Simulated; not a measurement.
# NaH₂− (singlet): PBE-QIDH, RKS PBE0, RPA-PBE over a scan of the distance Na1–H2, aug-cc-pVTZ, part 2 of 2

Gaussian basis; aug-cc-pVTZ, all electrons in the functionals, frozen cores in the correlation of double hybrids and RPA. The steps go on from the part before.

## Step 15: RKS PBE0, 5.476 Å

in.yaml

```yaml
crystal:
  periodic: [false, false, false]
  atoms:
    - {symbol: Na, position_ang: [0.000000, 0.000000, -1.136747]}
    - {symbol: H, position_ang: [0.000000, 0.000000, 4.339253]}
    - {symbol: H, position_ang: [0.000000, 0.000000, -3.202507]}
basis:
  gaussian: {orbitals: aug-cc-pVTZ}
total_charge: -1
hamiltonian: {xc: {name: PBE0}}
```

On the command line:

```bash
> dft run in.yaml --threads 1 --pin off --events-out ev --progress --plain --max-ram 2393MiB
```

Log:

```text
Functional definition: PBE0
  name "PBE0"
  cite "Adamo & Barone, J. Chem. Phys. 110, 6158 (1999) doi:10.1063/1.478522"
  cite "Perdew, Burke & Ernzerhof, Phys. Rev. Lett. 77, 3865 (1996) doi:10.1103/PhysRevLett.77.3865"
  parent pbe
  parameter a = 0.25
  parameter kappa = 0.804
  parameter beta = 0.06672455060314922
  exchange = (1 - a)*pbe_x(kappa = kappa, mu = beta*pi^2/3) + a*exact_x
  correlation = pbe_c(beta = beta)
443 factors; their error is unknown
mean field evaluation 1: about -4442.3295 eV, gradient 1.1e1 eV
mean field evaluation 2: about -4430.3620 eV, gradient 1.4e1 eV
mean field evaluation 4: about -4443.0047 eV, gradient 5.1e0 eV
mean field evaluation 8: about -4443.3518 eV, gradient 7.6e-2 eV
mean field evaluation 16: about -4443.3879 eV, gradient 2.1e-5 eV
mean field -4443.38785825 eV, -163.2914919543 hartree, gradient 2.1e-5 eV, S^2 0.000000; 0 other end points of the search recorded, 0 dependent functions left out
reference -4443.38790778 eV, -163.2914937745 hartree; 7, 7 occupied and 89, 89 virtual orbitals, 443 factors
Total energy: -4443.38790778 eV, -163.2914937745 hartree
```

Run time: 1.4 s. Hardware: 1 thread of Intel Xeon Platinum 8259CL at 2.50GHz, shared host.

## Step 16: RKS PBE0, 7.162 Å

in.yaml

```yaml
crystal:
  periodic: [false, false, false]
  atoms:
    - {symbol: Na, position_ang: [0.000000, 0.000000, 1.698747]}
    - {symbol: H, position_ang: [0.000000, 0.000000, -5.463253]}
    - {symbol: H, position_ang: [0.000000, 0.000000, 3.764507]}
basis:
  gaussian: {orbitals: aug-cc-pVTZ}
total_charge: -1
hamiltonian: {xc: {name: PBE0}}
```

Launched as before.

Log:

```text
Functional definition: PBE0
  name "PBE0"
  cite "Adamo & Barone, J. Chem. Phys. 110, 6158 (1999) doi:10.1063/1.478522"
  cite "Perdew, Burke & Ernzerhof, Phys. Rev. Lett. 77, 3865 (1996) doi:10.1103/PhysRevLett.77.3865"
  parent pbe
  parameter a = 0.25
  parameter kappa = 0.804
  parameter beta = 0.06672455060314922
  exchange = (1 - a)*pbe_x(kappa = kappa, mu = beta*pi^2/3) + a*exact_x
  correlation = pbe_c(beta = beta)
443 factors; their error is unknown
mean field evaluation 1: about -4442.0473 eV, gradient 1.1e1 eV
mean field evaluation 2: about -4427.5169 eV, gradient 1.1e1 eV
mean field evaluation 4: about -4442.3363 eV, gradient 8.1e0 eV
mean field evaluation 8: about -4443.1272 eV, gradient 2.1e-1 eV
mean field evaluation 16: about -4443.1643 eV, gradient 3.1e-5 eV
mean field -4443.16426058 eV, -163.2832748914 hartree, gradient 3.1e-5 eV, S^2 0.000000; 0 other end points of the search recorded, 0 dependent functions left out
reference -4443.16431313 eV, -163.2832768227 hartree; 7, 7 occupied and 89, 89 virtual orbitals, 443 factors
Total energy: -4443.16431313 eV, -163.2832768227 hartree
```

It took 1.4 s on 1 thread of Intel Xeon Platinum 8259CL at 2.50GHz, shared host.

## Step 17: RPA-PBE, 1.636 Å

in.yaml

```yaml
crystal:
  periodic: [false, false, false]
  atoms:
    - {symbol: Na, position_ang: [0.000000, 0.000000, -0.143253]}
    - {symbol: H, position_ang: [0.000000, 0.000000, -1.779253]}
    - {symbol: H, position_ang: [0.000000, 0.000000, 1.922507]}
basis:
  gaussian: {orbitals: aug-cc-pVTZ}
total_charge: -1
hamiltonian: {xc: {name: PBE}}
correlation: {method: rpa, electrons: outside_noble_gas}
```

Same command.

Log (excerpt; [...] marks lines left out):

```text
Functional definition: PBE
  name "PBE"
  cite "Perdew, Burke & Ernzerhof, Phys. Rev. Lett. 77, 3865 (1996) doi:10.1103/PhysRevLett.77.3865"
  parent pbe
[...]
516 factors; integrals over basis functions are off by at most 1.1e-3 eV
[...]
mean field -4444.03913310 eV, -163.3154258635 hartree, gradient 1.1e-6 eV, S^2 0.000000; 0 other end points of the search recorded, 0 dependent functions left out
5 core orbitals not correlated: weight in the atoms' cores, before any rotation towards them, 0.999 or more for the frozen orbitals, at most 0.001 for the correlated occupied ones
reference -4433.45375828 eV, -162.9264205139 hartree; 2, 2 occupied and 89, 89 virtual orbitals, 516 factors
Total energy: -4437.35530356 eV, -163.0697996584 hartree
```

It took 2.8 s on 1 thread of Intel Xeon Platinum 8259CL at 2.50GHz, shared host.

## Step 18: RPA-PBE, 1.900 Å

in.yaml

```yaml
crystal:
  periodic: [false, false, false]
  atoms:
    - {symbol: Na, position_ang: [0.000000, 0.000000, -0.055253]}
    - {symbol: H, position_ang: [0.000000, 0.000000, -1.955253]}
    - {symbol: H, position_ang: [0.000000, 0.000000, 2.010507]}
basis:
  gaussian: {orbitals: aug-cc-pVTZ}
total_charge: -1
hamiltonian: {xc: {name: PBE}}
correlation: {method: rpa, electrons: outside_noble_gas}
```

Same command.

Log (excerpt; [...] marks lines left out):

```text
Functional definition: PBE
  name "PBE"
  cite "Perdew, Burke & Ernzerhof, Phys. Rev. Lett. 77, 3865 (1996) doi:10.1103/PhysRevLett.77.3865"
  parent pbe
[...]
516 factors; integrals over basis functions are off by at most 1.1e-3 eV
[...]
mean field -4444.41845479 eV, -163.3293656787 hartree, gradient 3.2e-6 eV, S^2 0.000000; 0 other end points of the search recorded, 0 dependent functions left out
5 core orbitals not correlated: weight in the atoms' cores, before any rotation towards them, 0.999 or more for the frozen orbitals, at most 0.000 for the correlated occupied ones
reference -4433.90483506 eV, -162.9429972800 hartree; 2, 2 occupied and 89, 89 virtual orbitals, 516 factors
Total energy: -4437.79339965 eV, -163.0858993929 hartree
```

Wall time 2.6 s (1 thread of Intel Xeon Platinum 8259CL at 2.50GHz, shared host).

## Step 19: RPA-PBE, 2.066 Å

in.yaml

```yaml
crystal:
  periodic: [false, false, false]
  atoms:
    - {symbol: Na, position_ang: [0.000000, 0.000000, 0.000000]}
    - {symbol: H, position_ang: [0.000000, 0.000000, -2.065760]}
    - {symbol: H, position_ang: [0.000000, 0.000000, 2.065760]}
basis:
  gaussian: {orbitals: aug-cc-pVTZ}
total_charge: -1
hamiltonian: {xc: {name: PBE}}
correlation: {method: rpa, electrons: outside_noble_gas}
```

Same command.

Log (excerpt; [...] marks lines left out):

```text
Functional definition: PBE
  name "PBE"
  cite "Perdew, Burke & Ernzerhof, Phys. Rev. Lett. 77, 3865 (1996) doi:10.1103/PhysRevLett.77.3865"
  parent pbe
[...]
516 factors; integrals over basis functions are off by at most 1.1e-3 eV
[...]
mean field -4444.46635884 eV, -163.3311261200 hartree, gradient 2.9e-6 eV, S^2 0.000000; 0 other end points of the search recorded, 0 dependent functions left out
5 core orbitals not correlated: weight in the atoms' cores, before any rotation towards them, 0.999 or more for the frozen orbitals, at most 0.000 for the correlated occupied ones
reference -4433.97536961 eV, -162.9455893766 hartree; 2, 2 occupied and 89, 89 virtual orbitals, 516 factors
Total energy: -4437.86346700 eV, -163.0884743202 hartree
```

Run time: 2.8 s. Hardware: 1 thread of Intel Xeon Platinum 8259CL at 2.50GHz, shared host.

## Step 20: RPA-PBE, 2.269 Å

in.yaml

```yaml
crystal:
  periodic: [false, false, false]
  atoms:
    - {symbol: Na, position_ang: [0.000000, 0.000000, 0.067747]}
    - {symbol: H, position_ang: [0.000000, 0.000000, -2.201253]}
    - {symbol: H, position_ang: [0.000000, 0.000000, 2.133507]}
basis:
  gaussian: {orbitals: aug-cc-pVTZ}
total_charge: -1
hamiltonian: {xc: {name: PBE}}
correlation: {method: rpa, electrons: outside_noble_gas}
```

Launched as before.

Log (excerpt; [...] marks lines left out):

```text
Functional definition: PBE
  name "PBE"
  cite "Perdew, Burke & Ernzerhof, Phys. Rev. Lett. 77, 3865 (1996) doi:10.1103/PhysRevLett.77.3865"
  parent pbe
[...]
516 factors; integrals over basis functions are off by at most 1.1e-3 eV
[...]
mean field -4444.42637897 eV, -163.3296568866 hartree, gradient 3.9e-6 eV, S^2 0.000000; 0 other end points of the search recorded, 0 dependent functions left out
5 core orbitals not correlated: weight in the atoms' cores, before any rotation towards them, 1.000 or more for the frozen orbitals, at most 0.000 for the correlated occupied ones
reference -4433.94485510 eV, -162.9444679893 hartree; 2, 2 occupied and 89, 89 virtual orbitals, 516 factors
Total energy: -4437.83990400 eV, -163.0876083961 hartree
```

Run time: 3 s. Hardware: 1 thread of Intel Xeon Platinum 8259CL at 2.50GHz, shared host.

From 2.066 Å: +0.024 eV.

## Step 21: RPA-PBE, 2.503 Å

in.yaml

```yaml
crystal:
  periodic: [false, false, false]
  atoms:
    - {symbol: Na, position_ang: [0.000000, 0.000000, 0.145747]}
    - {symbol: H, position_ang: [0.000000, 0.000000, -2.357253]}
    - {symbol: H, position_ang: [0.000000, 0.000000, 2.211507]}
basis:
  gaussian: {orbitals: aug-cc-pVTZ}
total_charge: -1
hamiltonian: {xc: {name: PBE}}
correlation: {method: rpa, electrons: outside_noble_gas}
```

Same command.

Log (excerpt; [...] marks lines left out):

```text
Functional definition: PBE
  name "PBE"
  cite "Perdew, Burke & Ernzerhof, Phys. Rev. Lett. 77, 3865 (1996) doi:10.1103/PhysRevLett.77.3865"
  parent pbe
[...]
518 factors; integrals over basis functions are off by at most 1.1e-3 eV
[...]
mean field -4444.31370192 eV, -163.3255160816 hartree, gradient 5.4e-6 eV, S^2 0.000000; 0 other end points of the search recorded, 0 dependent functions left out
5 core orbitals not correlated: weight in the atoms' cores, before any rotation towards them, 1.000 or more for the frozen orbitals, at most 0.000 for the correlated occupied ones
reference -4433.82610956 eV, -162.9401041710 hartree; 2, 2 occupied and 89, 89 virtual orbitals, 518 factors
Total energy: -4437.73675355 eV, -163.0838176871 hartree
```

It took 2.6 s on 1 thread of Intel Xeon Platinum 8259CL at 2.50GHz, shared host.

From 2.066 Å: +0.127 eV.

## Step 22: RPA-PBE, 2.894 Å

in.yaml

```yaml
crystal:
  periodic: [false, false, false]
  atoms:
    - {symbol: Na, position_ang: [0.000000, 0.000000, 0.276080]}
    - {symbol: H, position_ang: [0.000000, 0.000000, -2.617920]}
    - {symbol: H, position_ang: [0.000000, 0.000000, 2.341840]}
basis:
  gaussian: {orbitals: aug-cc-pVTZ}
total_charge: -1
hamiltonian: {xc: {name: PBE}}
correlation: {method: rpa, electrons: outside_noble_gas}
```

The command is unchanged.

Log (excerpt; [...] marks lines left out):

```text
Functional definition: PBE
  name "PBE"
  cite "Perdew, Burke & Ernzerhof, Phys. Rev. Lett. 77, 3865 (1996) doi:10.1103/PhysRevLett.77.3865"
  parent pbe
[...]
516 factors; integrals over basis functions are off by at most 1.2e-3 eV
[...]
mean field -4444.07513238 eV, -163.3167488126 hartree, gradient 2.5e-6 eV, S^2 0.000000; 0 other end points of the search recorded, 0 dependent functions left out
5 core orbitals not correlated: weight in the atoms' cores, before any rotation towards them, 1.000 or more for the frozen orbitals, at most 0.000 for the correlated occupied ones
reference -4433.55657548 eV, -162.9301989763 hartree; 2, 2 occupied and 89, 89 virtual orbitals, 516 factors
Total energy: -4437.50368521 eV, -163.0752525835 hartree
```

Run time: 2.6 s. Hardware: 1 thread of Intel Xeon Platinum 8259CL at 2.50GHz, shared host.

From 2.066 Å: +0.360 eV.

## Step 23: RPA-PBE, 3.271 Å

in.yaml

```yaml
crystal:
  periodic: [false, false, false]
  atoms:
    - {symbol: Na, position_ang: [0.000000, 0.000000, 0.401747]}
    - {symbol: H, position_ang: [0.000000, 0.000000, -2.869253]}
    - {symbol: H, position_ang: [0.000000, 0.000000, 2.467507]}
basis:
  gaussian: {orbitals: aug-cc-pVTZ}
total_charge: -1
hamiltonian: {xc: {name: PBE}}
correlation: {method: rpa, electrons: outside_noble_gas}
```

The command is unchanged.

Log (excerpt; [...] marks lines left out):

```text
Functional definition: PBE
  name "PBE"
  cite "Perdew, Burke & Ernzerhof, Phys. Rev. Lett. 77, 3865 (1996) doi:10.1103/PhysRevLett.77.3865"
  parent pbe
[...]
518 factors; integrals over basis functions are off by at most 1.3e-3 eV
[...]
mean field -4443.85143120 eV, -163.3085279460 hartree, gradient 2.3e-6 eV, S^2 0.000000; 0 other end points of the search recorded, 0 dependent functions left out
5 core orbitals not correlated: weight in the atoms' cores, before any rotation towards them, 1.000 or more for the frozen orbitals, at most 0.000 for the correlated occupied ones
reference -4433.29093592 eV, -162.9204369026 hartree; 2, 2 occupied and 89, 89 virtual orbitals, 518 factors
Total energy: -4437.27935062 eV, -163.0670084395 hartree
```

Wall time 2.6 s (1 thread of Intel Xeon Platinum 8259CL at 2.50GHz, shared host).

From 2.066 Å: +0.584 eV.

## Step 24: RPA-PBE, 3.849 Å

in.yaml

```yaml
crystal:
  periodic: [false, false, false]
  atoms:
    - {symbol: Na, position_ang: [0.000000, 0.000000, 0.594413]}
    - {symbol: H, position_ang: [0.000000, 0.000000, -3.254587]}
    - {symbol: H, position_ang: [0.000000, 0.000000, 2.660173]}
basis:
  gaussian: {orbitals: aug-cc-pVTZ}
total_charge: -1
magnetization: {spin_polarized: true, initial_magnetization: 0}
hamiltonian: {xc: {name: PBE}}
correlation: {method: rpa, electrons: outside_noble_gas}
```

Same command.

Log (excerpt; [...] marks lines left out):

```text
Functional definition: PBE
  name "PBE"
  cite "Perdew, Burke & Ernzerhof, Phys. Rev. Lett. 77, 3865 (1996) doi:10.1103/PhysRevLett.77.3865"
  parent pbe
[...]
516 factors; integrals over basis functions are off by at most 1.1e-3 eV
[...]
mean field -4443.56892628 eV, -163.2981460817 hartree, gradient 6.6e-6 eV, S^2 0.000000; 4 other end points of the search recorded, 0 dependent functions left out
5 core orbitals not correlated: weight in the atoms' cores, before any rotation towards them, 1.000 or more for the frozen orbitals, at most 0.000 for the correlated occupied ones
reference -4432.93273337 eV, -162.9072732018 hartree; 2, 2 occupied and 89, 89 virtual orbitals, 516 factors
Total energy: -4436.99032036 eV, -163.0563867733 hartree
```

Run time: 7.5 s. Hardware: 1 thread of Intel Xeon Platinum 8259CL at 2.50GHz, shared host.

From the report: ⟨S²⟩ of the determinant 0.000 (pure singlet: 0.00).

From 2.066 Å: +0.873 eV.

## Step 25: RPA-PBE, 4.589 Å

in.yaml

```yaml
crystal:
  periodic: [false, false, false]
  atoms:
    - {symbol: Na, position_ang: [0.000000, 0.000000, 0.841080]}
    - {symbol: H, position_ang: [0.000000, 0.000000, -3.747920]}
    - {symbol: H, position_ang: [0.000000, 0.000000, 2.906840]}
basis:
  gaussian: {orbitals: aug-cc-pVTZ}
total_charge: -1
magnetization: {spin_polarized: true, initial_magnetization: 0}
hamiltonian: {xc: {name: PBE}}
correlation: {method: rpa, electrons: outside_noble_gas}
```

The command is unchanged.

Log (excerpt; [...] marks lines left out):

```text
Functional definition: PBE
  name "PBE"
  cite "Perdew, Burke & Ernzerhof, Phys. Rev. Lett. 77, 3865 (1996) doi:10.1103/PhysRevLett.77.3865"
  parent pbe
[...]
512 factors; integrals over basis functions are off by at most 1.1e-3 eV
[...]
mean field -4443.31410833 eV, -163.2887816947 hartree, gradient 6.7e-6 eV, S^2 0.000000; 8 other end points of the search recorded, 0 dependent functions left out
5 core orbitals not correlated: weight in the atoms' cores, before any rotation towards them, 1.000 or more for the frozen orbitals, at most 0.000 for the correlated occupied ones
reference -4432.56798586 eV, -162.8938689777 hartree; 2, 2 occupied and 89, 89 virtual orbitals, 512 factors
Total energy: -4436.72858679 eV, -163.0467682419 hartree
```

Wall time 24 s (1 thread of Intel Xeon Platinum 8259CL at 2.50GHz, shared host).

From the report: ⟨S²⟩ of the determinant 0.000 (pure singlet: 0.00).

From 2.066 Å: +1.135 eV.

## Step 26: RPA-PBE, 5.476 Å

in.yaml

```yaml
crystal:
  periodic: [false, false, false]
  atoms:
    - {symbol: Na, position_ang: [0.000000, 0.000000, -1.136747]}
    - {symbol: H, position_ang: [0.000000, 0.000000, 4.339253]}
    - {symbol: H, position_ang: [0.000000, 0.000000, -3.202507]}
basis:
  gaussian: {orbitals: aug-cc-pVTZ}
total_charge: -1
magnetization: {spin_polarized: true, initial_magnetization: 0}
hamiltonian: {xc: {name: PBE}}
correlation: {method: rpa, electrons: outside_noble_gas}
```

Same command.

Log (excerpt; [...] marks lines left out):

```text
Functional definition: PBE
  name "PBE"
  cite "Perdew, Burke & Ernzerhof, Phys. Rev. Lett. 77, 3865 (1996) doi:10.1103/PhysRevLett.77.3865"
  parent pbe
[...]
512 factors; integrals over basis functions are off by at most 1.1e-3 eV
[...]
mean field -4443.13586557 eV, -163.2822313940 hartree, gradient 5.7e-6 eV, S^2 0.156556; 11 other end points of the search recorded, 0 dependent functions left out
5 core orbitals not correlated: weight in the atoms' cores, before any rotation towards them, 1.000 or more for the frozen orbitals, at most 0.000 for the correlated occupied ones
reference -4432.29981460 eV, -162.8840138659 hartree; 2, 2 occupied and 89, 89 virtual orbitals, 512 factors
Total energy: -4436.56268197 eV, -163.0406713523 hartree
```

Wall time 27 s (1 thread of Intel Xeon Platinum 8259CL at 2.50GHz, shared host).

From the report: ⟨S²⟩ of the determinant 0.157 (pure singlet: 0.00).

From 2.066 Å: +1.301 eV.

## Step 27: RPA-PBE, 7.162 Å

in.yaml

```yaml
crystal:
  periodic: [false, false, false]
  atoms:
    - {symbol: Na, position_ang: [0.000000, 0.000000, 1.698747]}
    - {symbol: H, position_ang: [0.000000, 0.000000, -5.463253]}
    - {symbol: H, position_ang: [0.000000, 0.000000, 3.764507]}
basis:
  gaussian: {orbitals: aug-cc-pVTZ}
total_charge: -1
magnetization: {spin_polarized: true, initial_magnetization: 0}
hamiltonian: {xc: {name: PBE}}
correlation: {method: rpa, electrons: outside_noble_gas}
```

Same command.

Log (excerpt; [...] marks lines left out):

```text
Functional definition: PBE
  name "PBE"
  cite "Perdew, Burke & Ernzerhof, Phys. Rev. Lett. 77, 3865 (1996) doi:10.1103/PhysRevLett.77.3865"
  parent pbe
[...]
512 factors; integrals over basis functions are off by at most 1.1e-3 eV
[...]
mean field -4443.04242522 eV, -163.2787975245 hartree, gradient 2.2e-6 eV, S^2 0.348088; 4 other end points of the search recorded, 0 dependent functions left out
5 core orbitals not correlated: weight in the atoms' cores, before any rotation towards them, 1.000 or more for the frozen orbitals, at most 0.000 for the correlated occupied ones
reference -4431.99765213 eV, -162.8729095998 hartree; 2, 2 occupied and 89, 89 virtual orbitals, 512 factors
Total energy: -4436.58001171 eV, -163.0413082085 hartree
```

It took 11 s on 1 thread of Intel Xeon Platinum 8259CL at 2.50GHz, shared host.

From the report: ⟨S²⟩ of the determinant 0.348 (pure singlet: 0.00).

From 2.066 Å: +1.283 eV.

## Step 28: The comparison

The yardstick is full CI for this spin, exact in this basis with these frozen cores. It comes from earlier runs at the same points. Energies in eV, counted from 2.066 Å; blanks weren't run or aren't comparable.

```tsv
level	1.636 Å	1.900 Å	2.066 Å	2.269 Å	2.503 Å	2.894 Å	3.271 Å	3.849 Å	4.589 Å	5.476 Å	7.162 Å
FCI	0.500	0.068	0.000	0.025	0.128	0.361	0.586	0.882	1.165	1.397	1.651
PBE-QIDH	0.460	0.054	0.000	0.041	0.161	0.420	0.666	0.983	1.290	1.580	1.864
RKS PBE0	0.433	0.047	0.000	0.044	0.164	0.417	0.656	0.961	1.243	1.466	1.689
RPA-PBE	0.508	0.070	0.000	0.024	0.127	0.360	0.584	0.873	1.135	1.301	1.283
```

Largest miss and mean time a point (FCI took 70 s a point; shared hosts):

```tsv
level	largest miss (eV)	where	time a point
PBE-QIDH	+0.213	7.162 Å	5.3 s
RKS PBE0	+0.079	3.849 Å	1.4 s
RPA-PBE	-0.368	7.162 Å	8 s
```

## Step 29: What came out

What follows sums up all 2 parts.

| quantity | value |
| --- | --- |
| span of the FCI curve | 1.651 eV |
| largest miss, PBE-QIDH | +0.213 eV (7.162 Å) |
| largest miss, RKS PBE0 | +0.079 eV (3.849 Å) |
| largest miss, RPA-PBE | -0.368 eV (7.162 Å) |

Misses are known at 10 of 10 points at best, and only functionals with that many are ranked. Of the functionals, RKS PBE0 keep the smallest largest miss at the points compared (at most 0.079 eV) and RPA-PBE strays most (0.368 eV, at 7.162 Å). PBE-QIDH, RPA-PBE clearly break the spin symmetry at some points (⟨S²⟩ up to 0.56 above the pure value), so energy there is bought with a mixed spin. Functionals and the yardstick converge differently with the basis, so part of each miss in aug-cc-pVTZ is the basis.
